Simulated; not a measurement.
**CH4Si (triplet): correlated methods under varied settings at distance C1–H5 along a hydrogen transfer = 1.143 Å**

What do other methods and options give for CH4Si (triplet) at this geometry, and how long do they take?

Method: the settings change from run to run; program: unnamed code, Gaussian basis.

7 further runs of the same task are left out: 1 for a mislabelled method, 4 that didn't finish, 2 set aside as unsound or not needed.

### Step 1. What is computed

The geometry derives from fragments relaxed apart (PBE0/def2-TZVP) and kept rigid, so it is no stationary point. A hydrogen atom is moved between rigid fragments.

6 atoms, charge 0, spin multiplicity 3.

Atoms are counted from 1 here; the program's logs count them from 0.

Bond lengths: C1–H2 1.090 Å, C1–H3 1.090 Å, C1–H4 1.090 Å, C1–H5 1.143 Å. Angles: H2–C1–H3 109.5°, H2–C1–H4 109.5°, H2–C1–H5 109.5°, H3–C1–H4 109.5°, H3–C1–H5 109.5°, H4–C1–H5 109.5°.

Coordinates:

```xyz
6
charge 0, multiplicity 3
C    -1.8508    0.0000    0.0000
H    -2.2140    1.0273    0.0000
H    -2.2140   -0.5137    0.8897
H    -2.2140   -0.5137   -0.8897
H    -0.7078    0.0000    0.0000
Si    1.0552    0.0000    0.0000
```

### Step 2. CCSD on UHF/cc-pVDZ

Input file in.yaml:

```yaml
crystal:
  periodic: [false, false, false]
  atoms:
    - {symbol: C, position_ang: [-1.850760, 0.000000, 0.000000]}
    - {symbol: H, position_ang: [-2.213966, 1.027301, 0.000000]}
    - {symbol: H, position_ang: [-2.213966, -0.513650, 0.889668]}
    - {symbol: H, position_ang: [-2.213966, -0.513650, -0.889669]}
    - {symbol: H, position_ang: [-0.707760, 0.000000, 0.000000]}
    - {symbol: Si, position_ang: [1.055240, 0.000000, 0.000000]}
basis:
  gaussian: {orbitals: cc-pVDZ}
magnetization: {spin_polarized: true, initial_magnetization: 2}
correlation: {method: ccsd, electrons: outside_noble_gas}
output: {forces: true}
```

On the command line:

```console
dft run in.yaml --threads 1 --pin off --events-out ev --progress --plain --max-ram 2393MiB
```

The log of the run, shortened:

```text
Functional definition: HF
  name "HF"
  cite "Fock, Z. Phys. 61, 126 (1930) doi:10.1007/BF01340294"
  parent pbe
[...]
486 factors; integrals over basis functions are off by at most 1.4e-3 eV
[...]
mean field -8953.31025839 eV, -329.0280832242 hartree, gradient 2.0e-6 eV, S^2 2.023855; 9 other end points of the search recorded, 0 dependent functions left out
determinant -8953.31025839 eV, -329.0280832242 hartree, with singles and doubles -8960.27255111 eV, -329.2839427626 hartree
determinant -8952.33945211 eV, -328.9924067514 hartree, with singles and doubles -8959.40296342 eV, -329.2519860041 hartree
6 core orbitals not correlated: weight in the atoms' cores, before any rotation towards them, 1.000 or more for the frozen orbitals, at most 0.000 for the correlated occupied ones
reference -8953.31025839 eV, -329.0280832242 hartree; 7, 5 occupied and 39, 41 virtual orbitals, 486 factors
second order -5.85310058 eV of doubles, -0.00000000 eV of singles
cycle   1  -6.96214752 eV  change    1.5e-4 eV  update   1.0e-3
[...]
cycle   9  -6.96234950 eV  change    6.2e-7 eV  update   2.6e-7
[...]
Total energy: -8960.27260789 eV, -329.2839448489 hartree
Atom 0 at    -1.850760     0.000000     0.000000 Å, force     0.352762     0.000018     0.000000 eV/Å
Atom 1 at    -2.213966     1.027301     0.000000 Å, force     0.086522     0.471845     0.000000 eV/Å
Atom 2 at    -2.213966    -0.513650     0.889668 Å, force     0.086516    -0.235931     0.408642 eV/Å
Atom 3 at    -2.213966    -0.513650    -0.889669 Å, force     0.086516    -0.235931    -0.408642 eV/Å
Atom 4 at    -0.707760     0.000000     0.000000 Å, force    -1.952149    -0.000000    -0.000000 eV/Å
Atom 5 at     1.055240     0.000000     0.000000 Å, force     1.339833     0.000000    -0.000000 eV/Å
Dipole moment:    -0.377899     0.000000    -0.000000 e Å
```

It took 4.9 s on 1 thread of Arm Neoverse V2, shared host.

From the report: ⟨S²⟩ of the determinant 2.024 (pure triplet: 2.00); correlation -6.9623 eV; T1 0.014; largest double amplitude 0.08.

### Step 3. CCSD on ROHF/cc-pVDZ

in.yaml, as its differences from that of step 2:

```diff
@@ -11,4 +11,3 @@
   gaussian: {orbitals: cc-pVDZ}
-magnetization: {spin_polarized: true, initial_magnetization: 2}
-correlation: {method: ccsd, electrons: outside_noble_gas}
-output: {forces: true}
+magnetization: {spin_polarized: false, initial_magnetization: 2}
+correlation: {method: ccsd, electrons: outside_noble_gas, diis_vectors: 4}
```

Launched as before.

The log of the run, shortened:

```text
Functional definition: HF
  name "HF"
  cite "Fock, Z. Phys. 61, 126 (1930) doi:10.1007/BF01340294"
  parent pbe
[...]
486 factors; integrals over basis functions are off by at most 1.4e-3 eV
[...]
mean field -8953.18707158 eV, -329.0235561922 hartree, gradient 2.8e-6 eV, S^2 2.000000; 8 other end points of the search recorded, 0 dependent functions left out
[...]
determinant -8953.18707158 eV, -329.0235561922 hartree, with singles and doubles -8960.26970877 eV, -329.2838383083 hartree
determinant -8952.20115056 eV, -328.9873242631 hartree, with singles and doubles -8959.39833945 eV, -329.2518160766 hartree
6 core orbitals not correlated: weight in the atoms' cores, before any rotation towards them, 1.000 or more for the frozen orbitals, at most 0.000 for the correlated occupied ones
reference -8953.18707158 eV, -329.0235561922 hartree; 7, 5 occupied and 39, 41 virtual orbitals, 486 factors
second order -5.91445260 eV of doubles, -0.06739288 eV of singles
cycle   1  -7.08249955 eV  change    1.4e-4 eV  update   3.3e-4
[...]
cycle   6  -7.08246031 eV  change    5.7e-6 eV  update   7.1e-6
Total energy: -8960.26953189 eV, -329.2838318080 hartree
```

Run time: 2.6 s. Hardware: 1 thread of Arm Neoverse V2, shared host.

From the report: correlation -7.0825 eV; T1 0.016; largest double amplitude 0.08.

### Step 4. CCSD(T) on ROHF/cc-pVDZ

in.yaml, as its differences from that of step 3:

```diff
@@ -10,4 +10,5 @@
 basis:
-  gaussian: {orbitals: cc-pVDZ}
+  gaussian: {orbitals: cc-pVDZ, fitting: {mean_field: def2-universal-jkfit}}
 magnetization: {spin_polarized: false, initial_magnetization: 2}
-correlation: {method: ccsd, electrons: outside_noble_gas, diis_vectors: 4}
+correlation: {method: ccsd_t, electrons: outside_noble_gas}
+scf: {lower_state_search: off}
```

Same command.

The log of the run, shortened:

```text
Functional definition: HF
  name "HF"
  cite "Fock, Z. Phys. 61, 126 (1930) doi:10.1007/BF01340294"
  parent pbe
[...]
275 factors; integrals over basis functions are off by at most 2.5e-1 eV
[...]
mean field -8953.18732712 eV, -329.0235655833 hartree, gradient 1.1e-6 eV, S^2 2.000000; 0 other end points of the search recorded, 0 dependent functions left out
6 core orbitals not correlated: weight in the atoms' cores, before any rotation towards them, 1.000 or more for the frozen orbitals, at most 0.000 for the correlated occupied ones
reference -8953.18732712 eV, -329.0235655833 hartree; 7, 5 occupied and 39, 41 virtual orbitals, 275 factors
second order -5.90930978 eV of doubles, -0.06739088 eV of singles
cycle   1  -6.78143557 eV  change   -8.0e-1 eV  update   6.9e-2
[...]
cycle  10  -7.08198905 eV  change    3.0e-7 eV  update   1.3e-5
perturbative correction -0.17258513 eV, -0.0063423864 hartree
Total energy: -8960.44190129 eV, -329.2901662669 hartree
Checks for a lower state left out: stability, starts, cluster_reference, orbital_swaps, neighbouring_geometries, increment
```

Run time: 0.84 s. Hardware: 1 thread of Arm Neoverse V2, shared host.

From the report: correlation -7.2546 eV; T1 0.016; largest double amplitude 0.08.

### Step 5. CCSDT/STO-3G

in.yaml, as its differences from that of step 4:

```diff
@@ -10,5 +10,6 @@
 basis:
-  gaussian: {orbitals: cc-pVDZ, fitting: {mean_field: def2-universal-jkfit}}
-magnetization: {spin_polarized: false, initial_magnetization: 2}
-correlation: {method: ccsd_t, electrons: outside_noble_gas}
-scf: {lower_state_search: off}
+  gaussian: {orbitals: STO-3G}
+magnetization: {spin_polarized: true, initial_magnetization: 2}
+hamiltonian: {xc: {name: B3LYP}}
+correlation: {method: ccsdt, electrons: all}
+output: {forces: true}
```

Same command.

The log of the run, shortened:

```text
Functional definition: B3LYP
  name "B3LYP"
  cite "Stephens, Devlin, Chabalowski & Frisch, J. Phys. Chem. 98, 11623 (1994) doi:10.1021/j100096a001"
  cite "Becke, Phys. Rev. A 38, 3098 (1988) doi:10.1103/PhysRevA.38.3098"
  cite "Lee, Yang & Parr, Phys. Rev. B 37, 785 (1988) doi:10.1103/PhysRevB.37.785"
  cite "Vosko, Wilk & Nusair, Can. J. Phys. 58, 1200 (1980) doi:10.1139/p80-159"
[...]
287 factors; integrals over basis functions are off by at most 2.9e-8 eV
[...]
mean field -8870.10753114 eV, -325.9704393946 hartree, gradient 1.3e-6 eV, S^2 2.001307; 4 other end points of the search recorded, 0 dependent functions left out
reference -8848.21303408 eV, -325.1658314682 hartree; 13, 11 occupied and 5, 7 virtual orbitals, 287 factors
second order -1.93274166 eV of doubles, -0.10695882 eV of singles
cycle   1  -2.50616902 eV  change   -4.7e-1 eV  update   5.4e-2
[...]
cycle  23  -2.79304749 eV  change    2.3e-9 eV  update   1.4e-8
[...]
Total energy: -8851.00608157 eV, -325.2684740702 hartree
Atom 0 at    -1.850760     0.000000     0.000000 Å, force     0.915271     0.000022     0.000000 eV/Å
Atom 1 at    -2.213966     1.027301     0.000000 Å, force    -0.162669     0.796523    -0.000000 eV/Å
Atom 2 at    -2.213966    -0.513650     0.889668 Å, force    -0.162677    -0.398272     0.689824 eV/Å
Atom 3 at    -2.213966    -0.513650    -0.889669 Å, force    -0.162677    -0.398272    -0.689824 eV/Å
Atom 4 at    -0.707760     0.000000     0.000000 Å, force    -2.280919    -0.000000    -0.000000 eV/Å
Atom 5 at     1.055240     0.000000     0.000000 Å, force     1.853670    -0.000000    -0.000000 eV/Å
Dipole moment:    -0.130785     0.000000     0.000000 e Å
```

Run time: 13 s. Hardware: 1 thread of Arm Neoverse V2, shared host.

From the report: ⟨S²⟩ of the determinant 2.001 (pure triplet: 2.00); correlation -2.7930 eV; T1 0.007; largest double amplitude 0.11. The orbitals are Kohn-Sham ones, so correlation energy and T1 don't compare with those on Hartree-Fock orbitals.

### Step 6. The runs in one table

Where basis and cores are those of an earlier UCCSDT(Q)/cc-pVDZ run (-8960.4750 eV), and the state is the same kind, the miss against it is given.

```
                           level         correlated  functions  energy (eV)  from UCCSDT(Q) (meV)    time
             CCSD on UHF/cc-pVDZ  outside noble gas         52   -8960.2726                 202.4   4.9 s
            CCSD on ROHF/cc-pVDZ  outside noble gas         52   -8960.2695                 205.5   2.6 s
         CCSD(T) on ROHF/cc-pVDZ  outside noble gas         52   -8960.4419                  33.1  0.84 s
CCSDT/STO-3G (on B3LYP orbitals)                all         18   -8851.0061                          13 s
```

### Step 7. Outcome

```
quantity                                   value
    runs                                       4
quickest         CCSD(T) on ROHF/cc-pVDZ, 0.84 s
 slowest  CCSDT/STO-3G (on B3LYP orbitals), 13 s
```

What this shows: Total energies in different bases, with other cores or another treatment of relativity can't be set against each other. CCSDT/STO-3G (on B3LYP orbitals) took 16 times as long as CCSD(T) on ROHF/cc-pVDZ; the jobs differ in more than the method. Among the correlated runs with a miss given, it spans +33 to +205 meV.
